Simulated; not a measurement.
Results of HSE06-D3(BJ) (plane waves, PAW) for zinc-blende ZnTe.

Run with plane-wave cutoff 460 eV, 8×8×8 k mesh, Fermi–Dirac smearing 0.01 eV, scalar-relativistic PAW data made under PBE.

The direct gap at Γ against volume; x = 100 ln(V/27.486 Å³). One gap is withheld.

| V (Å³/atom) | x | gap (eV) |
|---|---|---|
| 26.112 | -5.13 | 2.723 |
| 26.799 | -2.53 | 2.579 |
| 27.486 | 0.00 | 2.442 |
| 28.039 | 1.99 | 2.335 |
| 28.861 | 4.88 | ? |

Task: Fit a straight line to the rows shown, give the volume deformation potential and predict the withheld gap.

Result: Means of the 4 rows: x̄ = -1.417, ȳ = 2.5198 eV. Σ(x − x̄)(y − ȳ) = -1.5602 and Σ(x − x̄)² = 28.641, so the slope is -0.0545 eV per unit of x, and dE_g/d ln V = -5.5 eV. At x = 4.88: 2.5198 + (-0.0545) × (4.88 − (-1.417)) = 2.177 eV. The run gives 2.183 eV, 0.006 eV above the line, as the curve bends the same way over all rows.

Measured, for comparison: band gap 2.43 eV (zero-point renormalisation of 40 meV (experimental, the table's column) added back here, direct; inputs from Miglio et al. (2020), arXiv:2011.12765).

Spin–orbit coupling is not included; with these elements it can move the gap by several tenths of an eV or more.

The program is a code for electronic structure.
